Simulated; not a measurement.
# C₄H₄F₂: trial inputs and their diagnosis

Aim: try 3 inputs for C₄H₄F₂ as typed, read how each ends, and find what has to change.

Computed with an electronic-structure code, Gaussian basis. Level: the settings change from run to run.

### 1 The geometry

An earlier PBE0-D4 in a triple-zeta def2 set relaxation fixed the geometry.

SMILES `FC1=CC(F)C1`, 10 atoms, charge 0, spin multiplicity 1.

Atoms are counted from 1 here; the program's logs count them from 0.

Bond lengths: F1–C2 1.317 Å, C2–C3 1.329 Å, C2–C6 1.492 Å, C3–C4 1.502 Å, C3–H7 1.080 Å, C4–F5 1.379 Å, C4–C6 1.555 Å, C4–H8 1.093 Å, C6–H9 1.092 Å, C6–H10 1.091 Å. Angles: F1–C2–C3 133.2°, F1–C2–C6 128.4°, C3–C2–C6 98.4°, C2–C3–C4 90.3°, C2–C3–H7 136.2°, C4–C3–H7 133.5°, C3–C4–F5 115.6°, C3–C4–C6 88.7°, C3–C4–H8 116.1°, F5–C4–C6 113.9°, F5–C4–H8 107.3°, C6–C4–H8 114.6°, C2–C6–C4 82.5°, C2–C6–H9 116.9°, C2–C6–H10 115.8°, C4–C6–H9 116.5°, C4–C6–H10 112.6°, H9–C6–H10 110.2°.

### 2 Attempt 1

The input, in.yaml:

```yaml
crystal:
  periodic: [false, false, false]
  atoms:
    - {symbol: F, position_ang: [-0.795211, 0.173934, -1.108715]}
    - {symbol: C, position_ang: [-0.429050, 0.072122, -0.595425]}
    - {symbol: C, position_ang: [0.633885, 0.020509, -0.579544]}
    - {symbol: C, position_ang: [0.505539, -0.033338, 0.450487]}
    - {symbol: F, position_ang: [1.024733, 0.629308, 0.954308]}
    - {symbol: C, position_ang: [-0.685780, -0.116675, 0.353703]}
    - {symbol: H, position_ang: [0.963504, 0.103317, -0.923431]}
    - {symbol: H, position_ang: [0.766374, -0.592731, 0.527349]}
    - {symbol: H, position_ang: [-0.989188, -0.652904, 0.699198]}
    - {symbol: H, position_ang: [-0.874237, 0.568416, 0.840486]}
basis:
  gaussian: {orbitals: aug-cc-pVTZ}
magnetization: {spin_polarized: true, initial_magnetization: 2}
hamiltonian: {xc: {name: BLYP}}
output: {forces: true}
```

The run is started by

```
$ dft run in.yaml --threads 4 --pin off --events-out ev --progress --plain --max-ram 10444MiB
```

What it wrote, cut to the lines that bear on the results:

```text
Functional definition: BLYP
  name "BLYP"
  cite "Becke, Phys. Rev. A 38, 3098 (1988) doi:10.1103/PhysRevA.38.3098"
  cite "Lee, Yang & Parr, Phys. Rev. B 37, 785 (1988) doi:10.1103/PhysRevB.37.785"
[...]
1456 factors; their error is unknown
[...]
mean field -9487.23751297 eV, -348.6495479209 hartree, gradient 1.3e-5 eV, S^2 2.001184; 8 other end points of the search recorded, 0 dependent functions left out
[...]
reference -9487.23775999 eV, -348.6495569990 hartree; 24, 22 occupied and 344, 346 virtual orbitals, 1456 factors
Total energy: -9487.23775999 eV, -348.6495569990 hartree
Atom 0 at    -0.795211     0.173934    -1.108715 Å, force  -266.171472    77.133541  -371.735896 eV/Å
Atom 1 at    -0.429050     0.072122    -0.595425 Å, force   224.908326   -64.636815   292.258226 eV/Å
Atom 2 at     0.633885     0.020509    -0.579544 Å, force   -70.241280   -32.882672    79.241824 eV/Å
Atom 3 at     0.505539    -0.033338     0.450487 Å, force   -33.537491    29.293985     9.045873 eV/Å
Atom 4 at     1.024733     0.629308     0.954308 Å, force    30.723818    40.929168    38.007749 eV/Å
Atom 5 at    -0.685780    -0.116675     0.353703 Å, force   -11.271026     9.889360    40.428447 eV/Å
Atom 6 at     0.963504     0.103317    -0.923431 Å, force   121.043864    30.775320  -124.611450 eV/Å
Atom 7 at     0.766374    -0.592731     0.527349 Å, force    30.093356   -69.425667     9.908582 eV/Å
Atom 8 at    -0.989188    -0.652904     0.699198 Å, force   -19.489571   -33.143329    19.724043 eV/Å
Atom 9 at    -0.874237     0.568416     0.840486 Å, force    -6.058523    12.067109     7.732602 eV/Å
Dipole moment:     0.107502     0.099232     0.361907 e Å
```

It took 40 s on 4 threads of Arm Neoverse V2, shared host; peak memory 2.1 GiB.

Diagnosis: It ended without an error, which proves nothing about the input. The geometry is squeezed well below its size. The shortest distance is 0.48 Å (C3–H7), against 1.08 Å in the relaxed molecule. It also asks for charge 0 and multiplicity 3, another species or state than the molecule above. Its coordinates are also moved off the relaxed structure. Its energy is no property of the relaxed molecule. Fix: use the relaxed coordinates, and set charge and spin to those of the species named.

### 3 Attempt 2

The input, in.yaml:

```yaml
crystal:
  periodic: [false, false, false]
  atoms:
    - {symbol: F, position_ang: [-1.390305, 0.159551, -1.942733]}
    - {symbol: C, position_ang: [-0.541078, 0.103794, -0.938172]}
    - {symbol: C, position_ang: [0.786508, 0.104708, -0.868348]}
    - {symbol: C, position_ang: [0.715450, -0.134037, 0.613293]}
    - {symbol: F, position_ang: [-0.785222, -0.017896, 0.564418]}
    - {symbol: C, position_ang: [-0.835222, -0.067896, 0.514418]}
    - {symbol: H, position_ang: [1.603046, 0.184272, -1.570013]}
    - {symbol: H, position_ang: [1.109099, -1.090667, 0.966176]}
    - {symbol: H, position_ang: [-1.381427, -0.968400, 0.804654]}
    - {symbol: H, position_ang: [-1.250052, 0.804891, 1.020909]}
basis:
  gaussian: {orbitals: aug-cc-pVDZ, nuclear_model: gaussian}
hamiltonian: {xc: {name: HSE06}}
accuracy: high
scf: {lower_state_search: off}
```

Same command.

What it wrote, cut to the lines that bear on the results:

```text
Functional definition: HSE06
  name "HSE06"
  cite "Heyd, Scuseria & Ernzerhof, J. Chem. Phys. 118, 8207 (2003) doi:10.1063/1.1564060"
  cite "Krukau, Vydrov, Izmaylov & Scuseria, J. Chem. Phys. 125, 224106 (2006) doi:10.1063/1.2404663"
  cite "Heyd & Scuseria, J. Chem. Phys. 120, 7274 (2004) doi:10.1063/1.1668634"
  cite "Ernzerhof & Perdew, J. Chem. Phys. 109, 3313 (1998) doi:10.1063/1.476928"
  cite "Perdew, Burke & Ernzerhof, Phys. Rev. Lett. 77, 3865 (1996) doi:10.1103/PhysRevLett.77.3865"
  parent pbe
[...]
  # The whole range is PBE's own exchange, as in plane waves. The composition of these papers is wPBEh.
[...]
3171 factors; integrals over basis functions are off by at most 3.4e-9 eV
149 factors; integrals over basis functions are off by at most 2.3e-9 eV
[...]
mean field -4021.48231915 eV, -147.7867493703 hartree, gradient 1.4e-8 eV, S^2 0.000000; 0 other end points of the search recorded, 0 dependent functions left out
reference -4021.48232506 eV, -147.7867495875 hartree; 23, 23 occupied and 151, 151 virtual orbitals, 3171 factors
Total energy: -4021.48232506 eV, -147.7867495875 hartree
Checks for a lower state left out: stability, starts, cluster_reference, orbital_swaps, neighbouring_geometries, increment
```

Run time: 6 s. Hardware: 4 threads of Arm Neoverse V2, shared host; peak memory 0.85 GiB.

What is wrong: It ended without an error, which proves nothing about the input. One atom was put on top of another. The shortest distance is 0.09 Å (F5–C6), against 1.08 Å in the relaxed molecule. Its energy is no property of the relaxed molecule. Cure: restore the atom's position.

### 4 Attempt 3

The input, in.yaml:

```yaml
crystal:
  periodic: [false, false, false]
  atoms:
    - {symbol: F, position_ang: [-1.390305, 0.159551, -1.942733]}
    - {symbol: C, position_ang: [-0.541078, 0.103794, -0.938172]}
    - {symbol: C, position_ang: [0.786508, 0.104708, -0.868348]}
    - {symbol: C, position_ang: [0.715450, -0.134037, 0.613293]}
    - {symbol: F, position_ang: [1.267182, 0.852583, 1.402915]}
    - {symbol: C, position_ang: [-0.835222, -0.067896, 0.514418]}
    - {symbol: H, position_ang: [1.603046, 0.184272, -1.570013]}
    - {symbol: H, position_ang: [1.109099, -1.090667, 0.966176]}
    - {symbol: H, position_ang: [-1.381427, -0.968400, 0.804654]}
    - {symbol: H, position_ang: [-1.250052, 0.804891, 1.020909]}
basis:
  gaussian: {orbitals: 6-31G, final_grid: {core_spheres: 8, valence_spheres: 7, degree: 23}}
total_charge: 4
hamiltonian: {xc: {name: wB97}}
scf: {lower_state_search: off}
```

Same command.

What it wrote, cut to the lines that bear on the results:

```text
Functional definition: wB97
  name "wB97"
  cite "Chai & Head-Gordon, J. Chem. Phys. 128, 084106 (2008) doi:10.1063/1.2834918"
  cite "Becke, J. Chem. Phys. 107, 8554 (1997) doi:10.1063/1.475007"
[...]
  # The coefficients of nought are those of the uniform gas.
[...]
      + integral(e_c_pw_opposite_spin*poly(b97_u_opposite, 1, cos1, cos2, cos3, cos4))
[...]
786 factors; integrals over basis functions are off by at most 2.2e-4 eV
334 factors; integrals over basis functions are off by at most 1.1e-5 eV
[...]
mean field -9553.69222653 eV, -351.0917135999 hartree, gradient 1.4e-6 eV, S^2 0.000000; 0 other end points of the search recorded, 0 dependent functions left out
reference -9553.69222175 eV, -351.0917134240 hartree; 21, 21 occupied and 41, 41 virtual orbitals, 786 factors
Total energy: -9553.69222175 eV, -351.0917134240 hartree
Checks for a lower state left out: stability, starts, cluster_reference, orbital_swaps, neighbouring_geometries, increment
```

It took 0.65 s on 4 threads of Arm Neoverse V2, shared host.

Diagnosis: The run converged, but a converged run isn't a right one. The charge is far from anything that the molecule holds. It asks for charge +4; the species has 0. Its energy belongs to another ion. Cure: type the charge that the molecule really has.

### 5 Summary

```csv
attempt,level,ended,cause,time
1,BLYP/aug-cc-pVTZ,converged,the geometry is squeezed well below its size,40 s
2,HSE06/aug-cc-pVDZ,converged,one atom was put on top of another,6 s
3,wB97/6-31G,converged,the charge is far from anything that the molecule holds,0.65 s
```

3 converged. The dangerous case is the input that converges on a wrong geometry, charge, spin, basis or grid: often only a look at the input shows it.
